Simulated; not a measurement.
# H₂O+ (doublet): inputs that go wrong at angle H2–O1–H3 = 137.1°

2 inputs are run for H₂O+ (doublet) as typed; the log has to tell whether the result can be used and what must change.

Program: an electronic-structure code, Gaussian basis. Level of theory: the settings change from run to run. These are calculated values, not measurements.

11 further runs of the same task are left out: 3 for a mislabelled method, 5 that didn't finish, 3 set aside as unsound or not needed.

## (1) The system

The geometry derives from a PBE0/def2-TZVP stationary point (not a proven minimum). One angle is set to the value named; bond lengths are kept.

3 atoms, charge 1, spin multiplicity 2.

Atoms are counted from 1 here; the program's logs count them from 0.

Bond lengths: O1–H2 1.004 Å, O1–H3 1.004 Å. Angles: H2–O1–H3 137.1°.

## (2) Input 1

File in.yaml:

```yaml
crystal:
  periodic: [false, false, false]
  atoms:
    - {symbol: O, position_ang: [0.000000, -0.041076, 0.000000]}
    - {symbol: H, position_ang: [0.000000, 0.326005, -0.934280]}
    - {symbol: H, position_ang: [0.000000, 0.326005, 0.934280]}
basis:
  gaussian: {orbitals: STO-3G}
total_charge: 1
magnetization: {spin_polarized: false, initial_magnetization: 1}
correlation: {method: sc_nevpt2, electrons: all}
```

The run is started by

```bash
> dft run in.yaml --threads 1 --pin off --events-out ev --progress --plain --max-ram 2393MiB
```

What it wrote:

```text
Error: this correlation method needs an active space: name one as the reference
```

Wall time 0.03 s (1 thread of Arm Neoverse V1, shared host).

Diagnosis: The run was refused. This method needs an active space and has none. Cure: add an active_space block.

## (3) Input 2

File in.yaml:

```yaml
crystal:
  periodic: [false, false, false]
  atoms:
    - {symbol: O, position_ang: [0.000000, 0.376005, -0.884280]}
    - {symbol: H, position_ang: [0.000000, 0.326005, -0.934280]}
    - {symbol: H, position_ang: [0.000000, 0.326005, 0.934280]}
basis:
  gaussian: {orbitals: STO-3G}
total_charge: 1
magnetization: {spin_polarized: false, initial_magnetization: 1}
correlation: {method: fic_mrcisd_q, electrons: all, active_space: {window: {electrons: 3, orbitals: 2}, states: [{multiplicity: 2, weights: [1, 1]}]}}
```

Launched as before.

What it wrote (excerpt; [...] marks lines left out):

```text
Functional definition: HF
  name "HF"
  cite "Fock, Z. Phys. 61, 126 (1930) doi:10.1007/BF01340294"
  parent pbe
[...]
92 factors; integrals over basis functions are off by at most 3.7e-8 eV
[...]
mean field -884.81236551 eV, -32.5162546850 hartree, gradient 6.2e-7 eV, S^2 0.750000; 8 other end points of the search recorded, 0 dependent functions left out
reference -884.81236551 eV, -32.5162546850 hartree; 5, 4 occupied and 2, 3 virtual orbitals, 92 factors
state -884.81176474 eV, -32.5162326073 hartree
state -884.63921195 eV, -32.5098914091 hartree
contracted CI cycle   1: correlation 0.00000000 eV, 0.0000000000 hartree, residual 2.54e0 eV
contracted CI cycle   2: correlation -0.06217247 eV, -0.0022847961 hartree, residual 4.35e-1 eV
contracted CI cycle   3: correlation -0.06986491 eV, -0.0025674882 hartree, residual 2.95e-1 eV
[...]
contracted CI cycle   3: correlation -0.06329785 eV, -0.0023261530 hartree, residual 2.66e-1 eV
contracted CI cycle   4: correlation -0.06413879 eV, -0.0023570569 hartree, residual 5.92e-2 eV
contracted CI cycle   5: correlation -0.06418534 eV, -0.0023587678 hartree, residual 1.76e-2 eV
contracted CI cycle   6: correlation -0.06421071 eV, -0.0023597002 hartree, residual 3.54e-2 eV
contracted CI cycle   7: correlation -0.06424070 eV, -0.0023608021 hartree, residual 3.06e-2 eV
contracted CI cycle   8: correlation -0.06424979 eV, -0.0023611361 hartree, residual 1.29e-2 eV
contracted CI cycle   9: correlation -0.06425211 eV, -0.0023612216 hartree, residual 4.08e-3 eV
contracted CI cycle  10: correlation -0.06425248 eV, -0.0023612351 hartree, residual 1.91e-3 eV
contracted CI cycle  11: correlation -0.06425250 eV, -0.0023612357 hartree, residual 2.58e-4 eV
state -884.63921195 eV, -32.5098914091 hartree; corrected -884.70360945 eV, -32.5122579737 hartree
Total energy: -884.79321494 eV, -32.5155509145 hartree
```

Run time: 0.21 s. Hardware: 1 thread of Arm Neoverse V1, shared host.

**Diagnosis.** The run converged, which proves nothing about the input. One atom lies on top of another. The shortest distance is 0.07 Å, against 1.00 Å in the geometry of step 1. Its energy belongs to another geometry. To mend it, restore its position.

## (4) Summary

```csv
input,level,ended,cause,time
1,'sc_nevpt2'/STO-3G,refused,this method needs an active space and has none,0.03 s
2,"MRCISD+Q(3,2)/STO-3G",converged,one atom lies on top of another,0.21 s
```

1 refused, 1 converged. The input that converges on a wrong geometry or spin is the dangerous one: no error points at it, so geometry and ⟨S²⟩ have to be checked.
